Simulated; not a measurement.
**BHO+ (doublet): from Hartree-Fock to the top rungs, def2-QZVPP**

How much of the correlation energy of BHO+ (doublet) does each wave-function method recover here?

The runs use an electronic-structure code, Gaussian basis; def2-QZVPP, core rule «outside noble gas», up to 2 orbitals frozen.

The runs, in order: UHF; ROHF; CCSD(T) on UHF.

2 further runs of the same task are left out: 2 set aside as unsound or not needed.

### Step 1. The system

The geometry is a PBE0/def2-TZVP stationary point (not a proven minimum) of the parent state, kept for this charge and spin.

3 atoms, charge 1, spin multiplicity 2.

Atoms are counted from 1 here; the program's logs count them from 0.

Bond lengths: B1–O2 1.272 Å, O2–H3 0.952 Å. Angles: B1–O2–H3 180.0°.

In the tables R marks a restricted open-shell determinant and U an unrestricted one; energies count from the table's Hartree-Fock row.

### Step 2. UHF

Contents of in.yaml:

```yaml
crystal:
  periodic: [false, false, false]
  atoms:
    - {symbol: B, position_ang: [0.000000, 0.000000, 1.165459]}
    - {symbol: O, position_ang: [0.000000, 0.000000, -0.106612]}
    - {symbol: H, position_ang: [0.000000, 0.000000, -1.058847]}
basis:
  gaussian: {orbitals: "def2-QZVPP.json"}
total_charge: 1
magnetization: {spin_polarized: true, initial_magnetization: 1}
hamiltonian: {xc: hf}
output: {orbitals: {seedname: orbitals}}
```

Launch:

```
> dft run in.yaml --threads 1 --pin off --events-out ev --progress --plain --max-ram 2393MiB
```

The log of the run:

```text
Functional definition: HF
  name "HF"
  cite "Fock, Z. Phys. 61, 126 (1930) doi:10.1007/BF01340294"
  parent pbe
  exchange = exact_x
  correlation = 0
543 factors; their error is unknown
mean field evaluation 1: about -2707.3148 eV, gradient 5.2e1 eV
mean field evaluation 2: about -2711.0390 eV, gradient 4.1e1 eV
mean field evaluation 4: about -2716.5633 eV, gradient 1.1e0 eV
mean field evaluation 8: about -2716.5836 eV, gradient 1.2e-1 eV
mean field evaluation 16: about -2707.3320 eV, gradient 5.2e1 eV
mean field -2716.60053601 eV, -99.8332283205 hartree, gradient 1.3e-5 eV, S^2 0.760624; 0 other end points of the search recorded, 0 dependent functions left out
reference -2716.60053601 eV, -99.8332283205 hartree; 7, 6 occupied and 137, 138 virtual orbitals, 543 factors
Total energy: -2716.60053601 eV, -99.8332283205 hartree
```

Run time: 2.4 s. Hardware: 1 thread of Arm Neoverse V1, shared host.

From the report: ⟨S²⟩ of the determinant 0.761 (pure doublet: 0.75).

### Step 3. ROHF

in.yaml, as its differences from that of step 2:

```diff
@@ -9,3 +9,3 @@
 total_charge: 1
-magnetization: {spin_polarized: true, initial_magnetization: 1}
+magnetization: {spin_polarized: false, initial_magnetization: 1}
 hamiltonian: {xc: hf}
```

The command is unchanged.

The log of the run:

```text
Functional definition: HF
  name "HF"
  cite "Fock, Z. Phys. 61, 126 (1930) doi:10.1007/BF01340294"
  parent pbe
  exchange = exact_x
  correlation = 0
543 factors; their error is unknown
mean field evaluation 1: about -2707.4211 eV, gradient 7.2e1 eV
mean field evaluation 2: about -2710.6698 eV, gradient 5.8e1 eV
mean field evaluation 4: about -2716.5444 eV, gradient 7.0e-1 eV
mean field evaluation 8: about -2716.5629 eV, gradient 3.4e-1 eV
mean field evaluation 16: about -2716.5629 eV, gradient 1.2e-5 eV
mean field -2716.56294253 eV, -99.8318467854 hartree, gradient 1.2e-5 eV, S^2 0.750000; 0 other end points of the search recorded, 0 dependent functions left out
reference -2716.56294253 eV, -99.8318467854 hartree; 7, 6 occupied and 137, 138 virtual orbitals, 543 factors
Total energy: -2716.56294253 eV, -99.8318467854 hartree
```

It took 0.93 s on 1 thread of Arm Neoverse V1, shared host.

### Step 4. CCSD(T) on UHF

in.yaml, as its differences from that of step 3:

```diff
@@ -9,4 +9,3 @@
 total_charge: 1
-magnetization: {spin_polarized: false, initial_magnetization: 1}
-hamiltonian: {xc: hf}
-output: {orbitals: {seedname: orbitals}}
+magnetization: {spin_polarized: true, initial_magnetization: 1}
+correlation: {method: ccsd_t, electrons: outside_noble_gas}
```

Launch:

```
> dft run in.yaml --threads 4 --pin off --events-out ev --progress --plain --max-ram 9574MiB
```

The log of the run, cut to the lines that bear on the results:

```text
Functional definition: HF
  name "HF"
  cite "Fock, Z. Phys. 61, 126 (1930) doi:10.1007/BF01340294"
  parent pbe
[...]
894 factors; integrals over basis functions are off by at most 1.3e-3 eV
[...]
mean field -2716.60058135 eV, -99.8332299866 hartree, gradient 3.3e-6 eV, S^2 0.760624; 0 other end points of the search recorded, 0 dependent functions left out
2 core orbitals not correlated: weight in the atoms' cores, before any rotation towards them, 1.000 or more for the frozen orbitals, at most 0.000 for the correlated occupied ones
reference -2716.60058135 eV, -99.8332299866 hartree; 5, 4 occupied and 137, 138 virtual orbitals, 894 factors
second order -8.24631461 eV of doubles, -0.00000000 eV of singles
cycle   1  -8.04294217 eV  change    2.0e-1 eV  update   7.1e-2
[...]
cycle  10  -8.30066098 eV  change    1.2e-6 eV  update   7.3e-6
perturbative correction -0.35242294 eV, -0.0129513041 hartree
Total energy: -2725.25366527 eV, -100.1512249553 hartree
```

It took 9 s on 4 threads of Arm Neoverse V1, shared host; peak memory 1.3 GiB.

From the report: ⟨S²⟩ of the determinant 0.761 (pure doublet: 0.75); correlation -8.6531 eV; T1 0.019; largest double amplitude 0.04.

### Step 5. Misses and costs

No level here is safe as a reference; UCCSD(T) serves as a yardstick only. 

Differences are taken before rounding.

| method | energy from the lowest ROHF (meV) | from UCCSD(T) (meV) | time |
| --- | --- | --- | --- |
| ROHF | 0.0 | +8690.7 |  |
| UHF | -37.6 | +8653.1 |  |
| UMP2 | -8284.0 | +406.8 |  |
| UCCSD | -8338.3 | +352.4 |  |
| UCCSD(T) | -8690.7 | 0 | 9 s |

### Step 6. Results

| quantity | value |
| --- | --- |
| UCCSD(T) from the ROHF energy | -8.6907 eV |
| UMP2 from UCCSD(T) | +406.8 meV |
